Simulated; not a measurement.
Task: Sr3BiN (anti-perovskite, Pm-3m) is relaxed with r²SCAN (plane waves, PAW). What lattice parameters of the conventional cell result?

Result: a = 5.224 Å.

Task: Is it a metal or does it have a gap at this level?

Result: A gap of 0.60 eV, direct.

Measured, for comparison: gap (eV) 0.89 [optical gap; temperature not stated; phase assumed; as given in Frank Gäbler, Martin Kirchner, Walter Schnelle et al., Zeitschrift für anorganische und allgemeine Chemie (2004), doi:10.1002/zaac.200400256] against 0.60. The calculation is for a static lattice.

The first step of the workflow began from a Materials Project structure, measured or hypothetical; the Crystallography Open Database copy checked does not list it. Whether it is the stable phase at ambient conditions was not checked. Symmetry was held in the r²SCAN relaxation; its stability against distortions is not shown here. Spin–orbit coupling is left out wherever it is not named.

Potentials: the later of the program's two PAW sets.
